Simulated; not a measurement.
According to DFT-PBE with PAW potentials, LaAlO3 in the cubic perovskite structure (Pm-3m) relaxes to a = 3.812 Å. La has 12 nearest neighbours from 2.70 Å (cuboctahedral); Al has 6 nearest neighbours from 1.91 Å (octahedral). Against the elements it lies at -3.25 eV/atom, with no fitted shifts.

The Kohn–Sham gap is 3.50 eV (indirect). The valence maximum lies at R and the conduction minimum at Γ. The screened hybrid HSE06 puts the gap at 4.81 eV. Gap from PBE with spin–orbit coupling: 3.49 eV.

The bulk modulus is 192 GPa. The relaxed-ion elastic constants in GPa are C11 = 327, C12 = 124, C44 = 151. The elastic constants imply a Debye temperature near 662 K. Perturbation theory gives ε∞ = 4.83. Letting the ions move raises it to ε0 = 41.6. Born charges are La +4.49, Al +2.93, O -2.47 e. The phonon dispersion is unstable, down to 111i cm⁻¹. Without the LO–TO term the highest mode at Γ lies at 638 cm⁻¹. Bader charges are La +2.08, Al +2.55, O -1.55 e.

Measured, for comparison: a (Å) 3.810 [high temperature; as given in Fedwa El-Mellouhi, Edward N. Brothers, Melissa J. Lucero et al., Physical Review B (2013), arXiv:1211.6371] against 3.812. The calculation is for a static lattice.

This is a known high-temperature phase of the composition, computed here at zero pressure and temperature. The PBE relaxation kept the symmetry of its start. The references are the lowest solids computed at this level, not always the standard phases (solids in place of the gases). Scalar-relativistic: spin–orbit coupling is off unless named, which matters more the heavier the elements.

Potentials: the later of the program's two PAW sets.
